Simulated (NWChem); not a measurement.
# [NO3]− (nitrate) at 6 levels

Wanted: a comparison of 6 runs (HF/STO-3G, HF/3-21G, HF/aug-cc-pVDZ, PBE/STO-3G, MP2/aug-cc-pVDZ, CCSD(T)/aug-cc-pVDZ) of [NO3]− (nitrate). 

The calculation is run with NWChem 7.3.0.

2 further runs of the same task are left out: 2 set aside as unsound or not needed. Runs told in other sessions of the task aren't counted.

**Experimental background.**

Infrared spectroscopy of nitrate enclosed in a cationic sodium tert-butoxide cage, [Na₁₃(OtBu)₁₂]⁺, gives the antisymmetric stretch at 1401 cm⁻¹ and the out-of-plane bend at 834 cm⁻¹ [2]. With ¹⁵N these bands move down to 1369 and 815 cm⁻¹, which confirms their origin [2]. The shifts of 32 and 19 cm⁻¹ test the calculated motion of nitrogen in each mode.

Infrared spectra of UV-photolysed ices, NH₃/O₂ and a water-poor H₂O/CO₂/NH₃/O₂ mixture, show two strong nitrate bands at 1385 and 1335 cm⁻¹ once heating to 160 K has driven off the ammonia; they almost vanish in water-dominated ices [1]. In the free, trigonal planar ion the antisymmetric stretch is doubly degenerate, so the pair probably reflects a degeneracy lifted by the surroundings. A calculation on the isolated ion gives one frequency here, not two.

Raman spectroscopy of the caged ion places the symmetric stretch at 1076 cm⁻¹, unchanged by ¹⁵N [2], as expected for a mode in which nitrogen stays at rest.

All these are observed fundamentals of an ion in contact with its neighbours. Anharmonicity puts the harmonic frequencies of the stretches higher, by roughly 1 to 3%.

Sources

[1] "Origin of the 6.85 micron band near young stellar objects: The ammonium ion (NH4+) revisited" (2002, arXiv:astro-ph/0212230)
[2] "Endohedral Mixed Aggregates: Sodium Alkoxide Cages with Organic or Inorganic Central Anions and Variable Hull" (2021, doi:10.1002/chem.202100912)

This is context; the session makes no direct comparison.

### 1 The system as given

[NO3]−: 4 atoms, total charge -1, spin state singlet. As SMILES, `O=[N+]([O-])[O-]`. The coordinates come from a PBE0-D4/def2-TZVPD relaxation.

Bond lengths: O1–N2 1.247 Å, N2–O3 1.247 Å, N2–O4 1.247 Å. Angles: O1–N2–O3 120.0°, O1–N2–O4 120.0°, O3–N2–O4 120.0°.

### 2 Energy and forces at HF/STO-3G (run 1)

Input file mol.xyz:

```xyz
4
NO3 hf
O      0.296520     0.524040     1.091530
N      0.000000     0.000000     0.000000
O      0.470440    -1.113360    -0.305120
O     -0.766950     0.589330    -0.786420
```

Input file mol.nw:

```
start mol
title "NO3 hf"
memory 2200 mb
charge -1

geometry noautosym nocenter noautoz
load format xyz mol.xyz
end

basis spherical bse
* library STO-3G
end

scf
thresh 1e-08
maxiter 80
noprint "final vectors analysis"
end

task scf gradient
```

Run with:

```
$ nwchem mol.nw > mol.out
```

Standard output:

```text
[...]
  functions       =    20
[...]
  wavefunction    = RHF
[...]
         Total SCF energy =   -274.947685662013
      One-electron energy =   -627.632218451517
      Two-electron energy =    234.311980729037
 Nuclear repulsion energy =    118.372552060467
        Time for solution =      0.4s
[...]
                         RHF ENERGY GRADIENTS
    atom               coordinates                        gradient
                 x          y          z           x          y          z
   1 O       0.560342   0.990292   2.062693   -0.028291  -0.049997  -0.104145
   2 N       0.000000   0.000000   0.000000   -0.000001   0.000000   0.000001
   3 O       0.889003  -2.103945  -0.576593   -0.044884   0.106226   0.029110
   4 O      -1.449325   1.113672  -1.486118    0.073177  -0.056228   0.075034
[...]
```

It took 1.1 s on 1 thread of Intel Xeon Platinum 8559C (Emerald Rapids), shared host; peak memory 0.11 GiB.

### 3 Energy and gradient at HF/3-21G (run 2)

Input file no3.xyz:

```xyz
4
NO3 hf
O      0.296520     0.524040     1.091530
N      0.000000     0.000000     0.000000
O      0.470440    -1.113360    -0.305120
O     -0.766950     0.589330    -0.786420
```

Input file no3.nw:

```
start no3
title "NO3 hf"
memory stack 880 mb heap 220 mb global 1100 mb
charge -1
geometry noautosym nocenter noautoz
  load no3.xyz
end
basis spherical bse
  * library 3-21G
end
scf
  thresh 1e-08
  maxiter 80
end
task scf gradient
```

Run with:

```
$ nwchem no3.nw > no3.out
```

Standard output:

```text
[...]
  functions       =    36
[...]
  wavefunction    = RHF
[...]
         Total SCF energy =   -277.283158697293
      One-electron energy =   -625.677712133052
      Two-electron energy =    230.022001375292
 Nuclear repulsion energy =    118.372552060467
        Time for solution =      0.5s
[...]
                         RHF ENERGY GRADIENTS
    atom               coordinates                        gradient
                 x          y          z           x          y          z
   1 O       0.560342   0.990292   2.062693   -0.010730  -0.018962  -0.039500
   2 N       0.000000   0.000000   0.000000   -0.000002  -0.000001   0.000002
   3 O       0.889003  -2.103945  -0.576593   -0.017023   0.040289   0.011040
   4 O      -1.449325   1.113672  -1.486118    0.027755  -0.021326   0.028459
[...]
```

Run time: 1.1 s. Hardware: 1 thread of Intel Xeon Platinum 8559C (Emerald Rapids), shared host; peak memory 0.11 GiB.

Run 3 isn't shown in full; the table further down has it.

### 4 Energy and forces at PBE/STO-3G (run 4)

Input file run.py:

```python
from ase import Atoms
from ase.calculators.nwchem import NWChem

molecule = Atoms(['O', 'N', 'O', 'O'], positions=[
    [0.296520, 0.524040, 1.091530],
    [0.000000, 0.000000, -0.000000],
    [0.470440, -1.113360, -0.305120],
    [-0.766950, 0.589330, -0.786420],
])

calc = NWChem(
    label='mymol',
    theory='dft',
    memory='2200 mb',
    basis='STO-3G',
    basispar='spherical bse',
    charge=-1,
    dft={'xc': 'xpbe96 cpbe96', 'mult': '1', 'grid': 'xfine', 'convergence': 'energy 1e-08', 'iterations': '100', 'mulliken': None, 'print': 'low'},
)
molecule.calc = calc

forces = molecule.get_forces()
print(f"energy = {molecule.get_potential_energy():.6f} eV")
print("forces (eV/A):")
for s, f in zip(molecule.symbols, forces):
    print(f"{s:2s} {f[0]:10.5f} {f[1]:10.5f} {f[2]:10.5f}")
```

Run with:

```
$ export ASE_NWCHEM_COMMAND="nwchem PREFIX.nwi > PREFIX.nwo"
$ python run.py
```

Standard output:

```text
energy = -7510.568587 eV
forces (eV/A):
O     2.34310    4.14086    8.62533
N     0.00005   -0.00005   -0.00005
O     3.71735   -8.79770   -2.41098
O    -6.06055    4.65689   -6.21436
```

The calculator wrote mymol.nwi:

```
title "mymol"

permanent_dir mymol

scratch_dir mymol

start mymol

geometry units angstrom nocenter noautosym noautoz
  O  2.9652000000000001e-01 5.2403999999999995e-01 1.0915299999999999e+00
  N  0.0000000000000000e+00 0.0000000000000000e+00 -0.0000000000000000e+00
  O  4.7044000000000002e-01 -1.1133599999999999e+00 -3.0512000000000000e-01
  O  -7.6695000000000002e-01 5.8933000000000002e-01 -7.8642000000000001e-01
end

charge -1

memory 2200 mb

basis spherical bse noprint
   * library STO-3G
end

dft
  xc xpbe96 cpbe96
  mult 1
  grid xfine
  convergence energy 1e-08
  iterations 100
  mulliken
  print low
end

task dft gradient
```

mymol.nwo:

```text
Northwest Computational Chemistry Package (NWChem) 7.3.0
             --------------------------------------------------------

           Job information
           ---------------

    nwchem branch   = 7.3.0
    use scalapack   = T
    input           = mymol.nwi
    prefix          = mymol.
    data base       = mymol/mymol.db
    status          = startup
    nproc           =        1

           Memory information
           ------------------

    heap     =     72089598 doubles =      550.0 Mbytes
    stack    =     72089595 doubles =      550.0 Mbytes
    global   =    144179200 doubles =     1100.0 Mbytes (distinct from heap & stack)
    total    =    288358393 doubles =     2200.0 Mbytes
    verify   = yes
    hardfail = no

[... 35 lines left out ...]
            Nuclear Dipole moment (a.u.)
[... 64 lines left out ...]
   convergence    iter        energy       DeltaE   RMS-Dens  Diis-err    time
[... 7 lines left out ...]
         Total DFT energy =     -276.008306980093
      One electron energy =     -627.970480039489
           Coulomb energy =      266.737185700745
    Exchange-Corr. energy =      -33.147564701816
 Nuclear repulsion energy =      118.372552060467
[... 16 lines left out ...]
     -------------------------------------------
      Total Density - Lowdin Population Analysis
     -------------------------------------------

    Atom       Charge   Shell Charges
 -----------   ------   -------------------------------------------------------
    1 O    8     8.40   2.00  1.84  4.56
    2 N    7     6.80   1.99  1.26  3.55
    3 O    8     8.40   2.00  1.84  4.56
    4 O    8     8.40   2.00  1.84  4.56

                         DFT ENERGY GRADIENTS

    atom               coordinates                        gradient
                 x          y          z           x          y          z
   1 O       0.560342   0.990292   2.062693   -0.045566  -0.080527  -0.167736
   2 N       0.000000   0.000000   0.000000   -0.000001   0.000001   0.000001
   3 O       0.889003  -2.103945  -0.576593   -0.072291   0.171088   0.046886
   4 O      -1.449325   1.113672  -1.486118    0.117859  -0.090562   0.120850

 Task  times  cpu:        2.5s     wall:        2.5s
 Total times  cpu:        2.6s     wall:        2.6s
```

Wall time 3.9 s (1 thread of Intel Xeon Platinum 8559C (Emerald Rapids), shared host); peak memory 0.13 GiB.

Run 5 isn't shown in full; the table further down has it.

### 5 The energy at CCSD(T)/aug-cc-pVDZ (run 6)

Input file mol.nw:

```
start mol
memory 2200 mb
charge -1
geometry units angstroms noautosym nocenter noautoz
  O        0.296520       0.524040       1.091530
  N        0.000000       0.000000       0.000000
  O        0.470440      -1.113360      -0.305120
  O       -0.766950       0.589330      -0.786420
end
basis spherical bse
  O library aug-cc-pVDZ
  N library aug-cc-pVDZ
end
scf
  thresh 1e-08
  maxiter 80
  noprint "final vectors analysis"
end
ccsd
  freeze core 4
  maxiter 60
end
task ccsd(t) energy
```

Run with:

```
$ nwchem mol.nw > mol.out
```

Standard output:

```text
[...]
  functions       =    92
[...]
  wavefunction    = RHF
[...]
         Total SCF energy =   -278.975741442142
      One-electron energy =   -626.736118601693
      Two-electron energy =    229.387825099084
 Nuclear repulsion energy =    118.372552060467
        Time for solution =     20.8s
[...]
 Total MP2 energy:           -279.759858333053216
[...]
             energy      energy      error      ampl     ampl      Block
                                                time     time      time
[...]
 Total CCSD energy:           -279.750449561751964
[...]
 Total CCSD+T(CCSD) energy:           -279.787221743152315
[...]
 Total CCSD(T) energy:                -279.784251658268033
[...]
```

It took 2.4 min on 1 thread of Intel Xeon Platinum 8559C (Emerald Rapids), shared host; peak memory 0.3 GiB.

### 6 Overview of the runs

| run | level | iteration cap | module | energy (Eh) | largest force (eV/Å) | wall time |
| --- | --- | --- | --- | --- | --- | --- |
| 1 | HF/STO-3G | 80 | scf | -274.947686 | 6.116 | 1.1 s |
| 2 | HF/3-21G | 80 | scf | -277.283159 | 2.320 | 1.1 s |
| 3 | HF/aug-cc-pVDZ | 80 | scf | -278.975741 | 1.817 | 26 s |
| 4 | PBE/STO-3G | 100 | dft | -276.008307 | 9.851 | 3.9 s |
| 5 | MP2/aug-cc-pVDZ | 80 | mp2 | -279.759858 | 1.596 | 47 s |
| 6 | CCSD(T)/aug-cc-pVDZ | 80 | ccsd(t) | -279.784252 | – | 2.4 min |

### 7 Summary of results

| quantity | value |
| --- | --- |
| run 6: total energy | -279.78425 Eh |
| run 6: correlation energy (4 core orbitals frozen) | -808.5 mEh |
| run 6: (T) correction | -33.80 mEh |

**Reading.** Below the HF energy at the same shape and in the same basis (aug-cc-pVDZ): MP2 -784.1 mEh; CCSD(T) -808.5 mEh. In runs 1, 4 the basis is minimal, so the values are rough. All runs together took 3.7 min, the longest 2.4 min.
